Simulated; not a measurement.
Property card for TaO3

These are results of DFT PBE, scalar-relativistic, plane waves, PAW, not measurements.

Plane waves to 420 eV, a k mesh through Γ of 10×10×10 on the computed 4-atom cell and Gaussian smearing (0.10 eV); collinear spin from starting moments 0 0.35 0.35 0.35 μB.

The structure is relaxed at this level of theory with its symmetry kept. Whether it is the stable form of this composition wasn't checked.

Symmetry: Pm-3m, No. 221, cubic system. Conventional cell: a = 3.956 Å, b = 3.956 Å, c = 3.956 Å, α = 90.00°, β = 90.00°, γ = 90.00°. Ta (site symmetry m-3m) is surrounded by 6 O at 1.98 Å. Around O (site symmetry 4/mmm) lie 2 Ta at 1.98 Å.

```json
{
  "Volume per atom": "15.48 Å³",
  "Formation energy from the elements' standard states (uncorrected)": "-2.247 eV/atom",
  "Kohn–Sham band gap": "none (metal)",
  "Density of states at the Fermi level": "1.73 states/eV per cell",
  "Löwdin character within 0.5 eV of the Fermi level": "O 2p 98 %",
  "Bulk modulus": "183 GPa",
  "Its pressure derivative": "4.2",
  "Bader charges (e)": "Ta (1 in the cell) 2.98, O (3 in the cell) -0.99",
  "Total moment": "0.98 μB per cell",
  "Site moments (μB; atoms counted from 1 over the whole cell)": "Ta (atom 1) -0.04, O (atom 2) 0.32, O (atom 3) 0.32, O (atom 4) 0.32"
}
```

Spin-orbit coupling is left out, which matters for the bands of heavy elements.

Only this magnetic start was tried.

Timing: 11 of the runs behind this took 5 to 65 s of wall time each (median 5.8 s), on one thread of Arm Neoverse V1 or Intel Xeon 6975P-C (Granite Rapids), where recorded. Among them: PBE single point (7 runs), 5 to 9 s each; PBE cell relaxation, 43 s. This isn't a like-for-like benchmark. Some hosts were shared, and the program was a development build.
